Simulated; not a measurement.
Total density of states per atom from plane-wave PAW r²SCAN, in 0.25 eV bins, energy from the Fermi level:

```
E (eV)  states/eV/atom
------  --------------
-7.85             0.03
-7.60             0.31
-7.35             0.53
-7.10             0.36
-6.85             0.53
-6.60             0.66
-6.35             0.64
-6.10             0.66
-5.85             0.73
-5.60             0.60
-5.35             0.69
-5.10             0.76
-4.85             0.74
-4.60             0.60
-4.35             0.59
-4.10             0.65
-3.85             0.89
-3.60             0.74
-3.35             0.73
-3.10             0.84
-2.85             1.01
-2.60             0.57
-2.35             0.78
-2.10             0.60
-1.85             0.44
-1.60             0.23
-1.35             0.38
-1.10             0.37
-0.85             0.04
-0.60             0.09
-0.35             0.13
-0.10             0.10
0.15              0.11
0.40              0.15
0.65              0.21
0.90              0.44
1.15              0.44
1.40              0.65
1.65              0.90
1.90              0.95
2.15              0.78
2.40              0.78
2.65              0.60
2.90              0.53
3.15              0.70
3.40              0.81
3.65              0.89
3.90              0.67
4.15              0.59
4.40              0.38
4.65              0.27
```

Pick the material that matches.
A) TaCo, CsCl type
B) PbS, zinc blende
C) TaS3, P2_1/m (Pearson symbol mP24)
D) Li2GaCu3, R-3m (Li on 6c, Ga on 3a, Cu on 9d)

C, TaS3, P2_1/m (Pearson symbol mP24). Within 0.5 eV of the Fermi level: Ta 5d 64 %, S 3p 29 %. Projections are on Löwdin-orthogonalised atomic valence shells; empty p or d shells of many metals are not among them.

The workflow started from a Materials Project entry (that database holds measured and hypothetical structures alike); the Crystallography Open Database files this formula in space group No. 11, but the cells were not matched. Its standing as an ambient phase is unchecked. The r²SCAN relaxation kept the symmetry of its start; its stability against distortions is not shown here. No spin polarisation was allowed. A crystal of weakly bound layers computed without a dispersion correction: the cell and the soft elastic constants depend strongly on that. The measured gap is 0.18 eV (Peierls (charge-density-wave) gap 2Δ*, photoconduction spectrum; not a band gap of the undistorted cell; 0 K or low temperature; as given in V.E. Minakova, V.F. Nasretdinova, S.V. Zaitsev-Zotov, Physica B Condensed Matter (2014), arXiv:1411.0167), which this level misses. Spin–orbit coupling is left out wherever it is not named.

Potentials: the later of the program's two PAW sets.
